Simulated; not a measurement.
bcc Cs, relaxed (plane waves) with several density functionals, some of them with dispersion corrections or non-local correlation. Each gives its own volume and its own bulk modulus:

```json
[
 {"level": "LDA", "V0 (Å³/atom)": "95.851", "bulk modulus B0 (GPa)": "2.4", "ln V0": "4.5628", "ln B0": "0.8755"},
 {"level": "rVV10", "V0 (Å³/atom)": "100.190", "bulk modulus B0 (GPa)": "2.5", "ln V0": "4.6071", "ln B0": "0.9163"},
 {"level": "PBEsol", "V0 (Å³/atom)": "108.643", "bulk modulus B0 (GPa)": "2.1", "ln V0": "4.6881", "ln B0": "0.7419"},
 {"level": "PBE-D3(BJ)", "V0 (Å³/atom)": "110.164", "bulk modulus B0 (GPa)": "2.2", "ln V0": "4.7020", "ln B0": "0.7885"},
 {"level": "r²SCAN", "V0 (Å³/atom)": "123.409", "bulk modulus B0 (GPa)": "1.8", "ln V0": "4.8155", "ln B0": "0.5878"},
 {"level": "BLYP", "V0 (Å³/atom)": "124.439", "bulk modulus B0 (GPa)": "1.6", "ln V0": "4.8238", "ln B0": "0.4700"}
]
```

Q: Fit a straight line to ln B0 against ln V0. What does it predict for r²SCAN+rVV10, whose volume is 117.383 Å³/atom?

A: With x = ln V0 and y = ln B0: means 4.69988 and 0.73000; Σ(Δx Δy) = -0.0859, Σ(Δx²) = 0.0563, so the slope is -1.53. At x = 4.7654 the line gives y = 0.73000 + (-1.53) × (4.7654 − 4.69988) = 0.6298, or 1.9 GPa. The run with r²SCAN+rVV10 gives 2.0 GPa, +5.3 % from the line. The rows used scatter about it by up to 6.8 %, while the largest value lies 56 % above the smallest.

Measured: 2.1 GPa (measured, corrected for temperature and zero-point phonon effects, sources range from 2.1 to 2.3; as tabulated in Levämäki et al. (2014), arXiv:1402.3671).

The program's density-functional and Hartree–Fock values are scalar-relativistic unless marked +SOC, with PAW data made under PBE.

The program is a code for electronic structure.
